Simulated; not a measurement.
Computed properties of NaI

NaI (rock salt, Fm-3m), a = b = c = 6.403 Å, α = β = γ = 90.00°; the cell used has 2 atoms.

Space group Fm-3m (No. 225), rock salt; conventional cell a = 6.403 Å, b = 6.403 Å, c = 6.403 Å, α = 90.00°, β = 90.00°, γ = 90.00°.

Method: the unnamed program at the PBEsol level (PAW). Structure relaxed to zero pressure with the same functional. Other levels are named where they apply.

Cell and energy:

- Volume per atom = 32.82 Å³
- Density = 3.79 g/cm³
- Formation energy from the elements (no fitted shifts) = -1.26 eV/atom

Electronic structure:

- Band gap = 3.59 eV (direct)
- Valence-band maximum = at Γ
- Conduction-band minimum = at Γ
- Electron effective mass = 0.26 mₑ (isotropic)
- Electron effective mass with spin–orbit coupling = 0.25 mₑ (isotropic)
- Hole effective mass, band 1 of 3 at the edge = 1.5 along [100], 8.0 along [110], 3.3 along [111] (mₑ)
- Hole effective mass, band 2 of 3 at the edge = 1.5 along [100], 1.5 along [110], 3.3 along [111] (mₑ)
- Hole effective mass, band 3 of 3 at the edge = 0.36 along [100], 0.30 along [110], 0.29 along [111] (mₑ)
- Hole effective mass with spin–orbit coupling, band 1 of 2 at the edge = 1.4 along [100], 2.4 along [110], 3.1 along [111] (mₑ)
- Hole effective mass with spin–orbit coupling, band 2 of 2 at the edge = 0.42 along [100], 0.37 along [110], 0.36 along [111] (mₑ)
- HSE06 gap on the PBEsol cell = 4.77 eV
- Gap with spin–orbit coupling = 3.25 eV

Mechanics:

* **Bulk modulus (Birch–Murnaghan fit)**: 17.0 GPa
* **Pressure derivative B′**: 4.8
* **Elastic constants (relaxed ions, GPa)**: C11 = 36.0, C12 = 7.6, C44 = 6.8
* **Mechanical stability**: stable (all eigenvalues of C positive)
* **Hill bulk and shear moduli**: 17.1 and 9.2 GPa
* **Young's modulus**: 23.3 GPa
* **Poisson's ratio**: 0.27
* **Debye temperature from the elastic constants**: 161 K

Dielectric response:

- Electronic dielectric constant ε∞ (DFPT): 3.48
- Born charges (a third of the trace): Na +1.18, I -1.18 e

Measured values beside these (the calculation is for a static lattice, so differences also hold thermal and zero-point effects unless the basis says static lattice):

| quantity | measured | PBEsol | basis and source |
|---|---|---|---|
| gap (eV) | 5.90 | 3.59 (3.25 with spin–orbit coupling); HSE06 4.77 | temperature not stated; as given in arXiv:2211.14644 |
| a (Å) | 6.409 | 6.403 | 0 K or low temperature; as given in Klaus Doll, Hermann Stoll, Physical review. B, Condensed matter (1998), arXiv:cond-mat/9801031 |
| B₀ (GPa) | 17.9 | 17.0 | 0 K or low temperature; 4 K; as given in Klaus Doll, Hermann Stoll, Physical review. B, Condensed matter (1998), arXiv:cond-mat/9801031 |
| ε∞ | 3.01 | 3.48 | room temperature; 297 K; as given in H. H. Li, Journal of Physical and Chemical Reference Data (1976), doi:10.1063/1.555536 |
| K_Hill (GPa) | 15.9 | 17.1 | temperature not stated; as given in Cormac Toher, Corey Oses, Jose J. Plata et al., Physical Review Materials (2017), arXiv:1611.05714 |
| G_Hill (GPa) | 8.6 | 9.2 | temperature not stated; as given in Cormac Toher, Corey Oses, Jose J. Plata et al., Physical Review Materials (2017), arXiv:1611.05714 |
| ΔH_f (eV/atom) | -1.49 | -1.26 | room temperature; 298 K; as given in McBride, Gordon, Reno, NASA TM-4513 (1993) |

The PBEsol relaxation kept the symmetry of its start. The references are the lowest solids computed at this level, not always the standard phases. Spin–orbit coupling is left out wherever it is not named.

Potentials: the later of the program's two PAW sets.
